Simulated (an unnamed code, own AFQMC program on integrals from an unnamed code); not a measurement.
# CH₂N (doublet): AFQMC on the coupled-cluster ladder at scale of all distances = 2.442, cc-pVDZ

How near does AFQMC come to the top of the ladder for CH₂N (doublet)?

Method: cc-pVDZ, frozen cores; program: unnamed code, Gaussian basis, and an in-house AFQMC program on its integrals; all values are calculated.

To be run: PBE (unrestricted); r2SCAN (unrestricted); PBE0 (unrestricted); B3LYP (unrestricted); wB97M-V (unrestricted); B2PLYP (unrestricted); CCSD(T) on UHF; CCSDT(Q) on UHF; Phaseless AFQMC, CISD trial on UHF; Phaseless AFQMC, single-determinant trial on UHF.

1 further run of the same task is left out (it didn't finish).

## Step 1: What is computed

The geometry derives from a PBE0/def2-TZVP stationary point (not a proven minimum). All distances are scaled together.

4 atoms, charge 0, spin multiplicity 2.

Atoms are counted from 1 here; the program's logs count them from 0.

No contacts short enough for the rule that draws bonds.

## Step 2: PBE (unrestricted)

in.yaml

```yaml
crystal:
  periodic: [false, false, false]
  atoms:
    - {symbol: N, position_ang: [0.000000, 0.000000, 1.247439]}
    - {symbol: C, position_ang: [0.000000, 0.000000, -1.892067]}
    - {symbol: H, position_ang: [0.000000, 2.092447, 2.605580]}
    - {symbol: H, position_ang: [0.000000, -2.092447, 2.605580]}
basis:
  gaussian: {orbitals: cc-pVDZ}
magnetization: {spin_polarized: true, initial_magnetization: 1}
hamiltonian: {xc: {name: PBE}}
output: {orbitals: {seedname: orbitals}}
```

Command:

```console
> dft run in.yaml --threads 1 --pin off --events-out ev --progress --plain --max-ram 1382MiB
```

What it wrote:

```text
Functional definition: PBE
  name "PBE"
  cite "Perdew, Burke & Ernzerhof, Phys. Rev. Lett. 77, 3865 (1996) doi:10.1103/PhysRevLett.77.3865"
  parent pbe
  parameter kappa = 0.804
  parameter beta = 0.06672455060314922
  exchange = pbe_x(kappa = kappa, mu = beta*pi^2/3)
  correlation = pbe_c(beta = beta)
494 factors; their error is unknown
mean field evaluation 1: about -2495.1756 eV, gradient 7.1e1 eV
mean field evaluation 2: about -2218.5611 eV, gradient 1.2e2 eV
mean field evaluation 4: about -2366.9348 eV, gradient 1.1e2 eV
mean field evaluation 8: about -2509.6258 eV, gradient 3.1e1 eV
mean field evaluation 16: about -2539.3463 eV, gradient 4.3e-2 eV
mean field evaluation 32: about -2539.3338 eV, gradient 1.5e0 eV
mean field evaluation 64: about -2539.3322 eV, gradient 1.7e0 eV
mean field evaluation 96: about -2539.0874 eV, gradient 6.6e-5 eV
mean field evaluation 128: about -2538.1614 eV, gradient 9.8e-2 eV
mean field evaluation 160: about -2538.9510 eV, gradient 3.0e-2 eV
mean field evaluation 192: about -2538.2148 eV, gradient 8.7e-3 eV
mean field evaluation 224: about -2539.3119 eV, gradient 2.3e0 eV
mean field evaluation 256: about -2539.3042 eV, gradient 3.8e-1 eV
mean field -2539.34729687 eV, -93.3192919284 hartree, gradient 6.8e-7 eV, S^2 3.419055; 16 other end points of the search recorded, 0 dependent functions left out
reference -2539.34733831 eV, -93.3192934514 hartree; 8, 7 occupied and 30, 31 virtual orbitals, 494 factors
Total energy: -2539.34733831 eV, -93.3192934514 hartree
```

Run time: 8.5 s. Hardware: 1 thread of Intel Xeon 6975P-C (Granite Rapids), shared host.

From the report: ⟨S²⟩ of the determinant 3.419 (pure doublet: 0.75). The determinant is far from a pure spin state, so its energy mixes those of several spin states (harmless only where they are near-degenerate, as at dissociation).

## Step 3: r2SCAN (unrestricted)

Changes to in.yaml since step 2:

```diff
@@ -10,3 +10,2 @@
 magnetization: {spin_polarized: true, initial_magnetization: 1}
-hamiltonian: {xc: {name: PBE}}
-output: {orbitals: {seedname: orbitals}}
+hamiltonian: {xc: {name: r2SCAN}}
```

The command is unchanged.

What it wrote, cut to the lines that bear on the results:

```text
Functional definition: r2SCAN
  name "r2SCAN"
  cite "Furness, Kaplan, Ning, Perdew & Sun, J. Phys. Chem. Lett. 11, 8208 (2020) doi:10.1021/acs.jpclett.0c02405"
  cite "Furness, Kaplan, Ning, Perdew & Sun, J. Phys. Chem. Lett. 11, 9248 (2020) doi:10.1021/acs.jpclett.0c03077"
  parent r2scan
[...]
494 factors; their error is unknown
[...]
mean field -2541.72766950 eV, -93.4067690092 hartree, gradient 4.8e-6 eV, S^2 3.499074; 24 other end points of the search recorded, 0 dependent functions left out
reference -2541.72768219 eV, -93.4067694755 hartree; 8, 7 occupied and 30, 31 virtual orbitals, 494 factors
Total energy: -2541.72768219 eV, -93.4067694755 hartree
```

It took 29 s on 1 thread of Intel Xeon 6975P-C (Granite Rapids), shared host.

From the report: ⟨S²⟩ of the determinant 3.499 (pure doublet: 0.75). The determinant is far from a pure spin state, so its energy mixes those of several spin states (harmless only where they are near-degenerate, as at dissociation).

## Step 4: PBE0 (unrestricted)

Changes to in.yaml since step 3:

```diff
@@ -10,2 +10,3 @@
 magnetization: {spin_polarized: true, initial_magnetization: 1}
-hamiltonian: {xc: {name: r2SCAN}}
+hamiltonian: {xc: {name: PBE0}}
+output: {orbitals: {seedname: orbitals}}
```

Launched as before.

What it wrote, cut to the lines that bear on the results:

```text
Functional definition: PBE0
  name "PBE0"
  cite "Adamo & Barone, J. Chem. Phys. 110, 6158 (1999) doi:10.1063/1.478522"
  cite "Perdew, Burke & Ernzerhof, Phys. Rev. Lett. 77, 3865 (1996) doi:10.1103/PhysRevLett.77.3865"
  parent pbe
[...]
361 factors; integrals over basis functions are off by at most 5.5e-4 eV
[...]
mean field -2539.92576121 eV, -93.3405501008 hartree, gradient 3.4e-6 eV, S^2 3.566563; 12 other end points of the search recorded, 0 dependent functions left out
reference -2539.92579268 eV, -93.3405512574 hartree; 8, 7 occupied and 30, 31 virtual orbitals, 361 factors
Total energy: -2539.92579268 eV, -93.3405512574 hartree
```

Wall time 7 s (1 thread of Intel Xeon 6975P-C (Granite Rapids), shared host).

From the report: ⟨S²⟩ of the determinant 3.567 (pure doublet: 0.75). The determinant is far from a pure spin state, so its energy mixes those of several spin states (harmless only where they are near-degenerate, as at dissociation).

## Step 5: B3LYP (unrestricted)

Changes to in.yaml since step 4:

```diff
@@ -10,3 +10,2 @@
 magnetization: {spin_polarized: true, initial_magnetization: 1}
-hamiltonian: {xc: {name: PBE0}}
-output: {orbitals: {seedname: orbitals}}
+hamiltonian: {xc: {name: B3LYP}}
```

The command is unchanged.

What it wrote, cut to the lines that bear on the results:

```text
Functional definition: B3LYP
  name "B3LYP"
  cite "Stephens, Devlin, Chabalowski & Frisch, J. Phys. Chem. 98, 11623 (1994) doi:10.1021/j100096a001"
  cite "Becke, Phys. Rev. A 38, 3098 (1988) doi:10.1103/PhysRevA.38.3098"
  cite "Lee, Yang & Parr, Phys. Rev. B 37, 785 (1988) doi:10.1103/PhysRevB.37.785"
  cite "Vosko, Wilk & Nusair, Can. J. Phys. 58, 1200 (1980) doi:10.1139/p80-159"
[...]
361 factors; integrals over basis functions are off by at most 5.5e-4 eV
[...]
mean field -2543.12205787 eV, -93.4580118367 hartree, gradient 3.5e-6 eV, S^2 3.501604; 12 other end points of the search recorded, 0 dependent functions left out
reference -2543.12232299 eV, -93.4580215797 hartree; 8, 7 occupied and 30, 31 virtual orbitals, 361 factors
Total energy: -2543.12232299 eV, -93.4580215797 hartree
```

Run time: 10 s. Hardware: 1 thread of Intel Xeon 6975P-C (Granite Rapids), shared host.

From the report: ⟨S²⟩ of the determinant 3.502 (pure doublet: 0.75). The determinant is far from a pure spin state, so its energy mixes those of several spin states (harmless only where they are near-degenerate, as at dissociation).

## Step 6: wB97M-V (unrestricted)

Changes to in.yaml since step 5:

```diff
@@ -10,2 +10,3 @@
 magnetization: {spin_polarized: true, initial_magnetization: 1}
-hamiltonian: {xc: {name: B3LYP}}
+hamiltonian: {xc: {name: wB97M-V}}
+output: {orbitals: {seedname: orbitals}}
```

Same command.

What it wrote, cut to the lines that bear on the results:

```text
Functional definition: wB97M-V
  name "wB97M-V"
  cite "Mardirossian & Head-Gordon, J. Chem. Phys. 144, 214110 (2016) doi:10.1063/1.4952647"
  cite "Becke, J. Chem. Phys. 107, 8554 (1997) doi:10.1063/1.475007"
  cite "Vydrov & Van Voorhis, J. Chem. Phys. 133, 244103 (2010) doi:10.1063/1.3521275"
  # Of w^i u^j: cxij and so on, Table III.
[...]
  gx(w, u) = 1 - cx + cx01*u + cx10*w
  gss(w, u) = css00 + css04*u^4 + css10*w + css20*w^2 + css43*w^4*u^3
  gos(w, u) = cos00 + cos10*w + (cos20 + cos21*u)*w^2 + (cos60 + cos61*u)*w^6
[...]
      + integral(e_c_pw_mod_opposite_spin*gos(b97_w_opposite, b97_u_opposite)) + vv10(b, c)
361 factors; integrals over basis functions are off by at most 5.5e-4 eV
109 factors; integrals over basis functions are off by at most 5.4e-5 eV
[...]
mean field -2541.78034657 eV, -93.4087048558 hartree, gradient 4.6e-6 eV, S^2 3.565537; 13 other end points of the search recorded, 0 dependent functions left out
reference -2541.78038285 eV, -93.4087061889 hartree; 8, 7 occupied and 30, 31 virtual orbitals, 361 factors
Total energy: -2541.78038285 eV, -93.4087061889 hartree
```

It took 21 s on 1 thread of Intel Xeon 6975P-C (Granite Rapids), shared host.

From the report: ⟨S²⟩ of the determinant 3.566 (pure doublet: 0.75). The determinant is far from a pure spin state, so its energy mixes those of several spin states (harmless only where they are near-degenerate, as at dissociation).

## Step 7: B2PLYP (unrestricted)

Changes to in.yaml since step 6:

```diff
@@ -10,3 +10,3 @@
 magnetization: {spin_polarized: true, initial_magnetization: 1}
-hamiltonian: {xc: {name: wB97M-V}}
-output: {orbitals: {seedname: orbitals}}
+hamiltonian: {xc: {name: B2PLYP}}
+correlation: {electrons: outside_noble_gas}
```

The command is unchanged.

What it wrote, cut to the lines that bear on the results:

```text
Functional definition: B2PLYP
  name "B2PLYP"
  cite "Grimme, J. Chem. Phys. 124, 034108 (2006) doi:10.1063/1.2148954"
  cite "Becke, Phys. Rev. A 38, 3098 (1988) doi:10.1103/PhysRevA.38.3098"
  cite "Lee, Yang & Parr, Phys. Rev. B 37, 785 (1988) doi:10.1103/PhysRevB.37.785"
[...]
361 factors; integrals over basis functions are off by at most 5.5e-4 eV
[...]
mean field -2539.58043458 eV, -93.3278595815 hartree, gradient 5.7e-11 eV, S^2 3.626303; 14 other end points of the search recorded, 0 dependent functions left out
2 core orbitals not correlated: weight in the atoms' cores, before any rotation towards them, 1.000 or more for the frozen orbitals, at most 0.000 for the correlated occupied ones
reference -2539.58060318 eV, -93.3278657775 hartree; 6, 5 occupied and 30, 31 virtual orbitals, 361 factors
second order -4.18627997 eV of doubles, -0.00000000 eV of singles
Total energy: -2540.71089878 eV, -93.3694033744 hartree
```

Run time: 11 s. Hardware: 1 thread of Intel Xeon 6975P-C (Granite Rapids), shared host.

From the report: ⟨S²⟩ of the determinant 3.626 (pure doublet: 0.75). The determinant is far from a pure spin state, so its energy mixes those of several spin states (harmless only where they are near-degenerate, as at dissociation).

(Part 1 of 2 ends here.)
